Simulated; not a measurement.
In PBEsol in a plane-wave PAW code, Ni in the fcc (Cu type) structure (Fm-3m) relaxes to a = 3.464 Å. Ni has 12 nearest neighbours from 2.45 Å (cuboctahedral).

Electronic character: metallic (no gap). The magnetic state found is ferromagnetic. The net moment is 0.63 μB per atom.

An equation-of-state fit gives a bulk modulus of 231 GPa. The relaxed-ion elastic constants in GPa are C11 = 318, C12 = 185, C44 = 151. The elastic constants imply a Debye temperature near 518 K.

Measured, for comparison: a (Å) 3.508 [static lattice; 0 K; as given in Daniel Mejia-Rodriguez, S. B. Trickey, Physical review. B. (2018), arXiv:1807.09216] against 3.464; B₀ (GPa) 192 [static lattice; 0 K; as given in Daniel Mejia-Rodriguez, S. B. Trickey, Physical review. B. (2018), arXiv:1807.09216] against 231; C11 (GPa) 261 [0 K or low temperature; 0 K; as given in Changle Li, Song Lu, Levente Vitos, Scripta Materialia (2021), arXiv:2102.01972] against 318. The calculation is for a static lattice.

The cell was relaxed with PBEsol under the symmetry of its start. Spin order of the final state: ferromagnetic, chosen from 3 collinear starts compared on coarse meshes (ties went to the first, and starts can fall back to one state), not a proven ground state. Textbook magnetic order: ferromagnetic. As this level gives no gap, shear constants depend on the k-mesh and smearing (Fermi–Dirac, 0.1 eV here). On the denser mesh and wider smearing of the elastic run this cell carries a stress of 0.3 GPa.

Potentials: the earlier of the program's two PAW sets. The files were generated under PBE; for other functionals the program regenerates the frozen cores, and for LDA and PBEsol the local potential too.
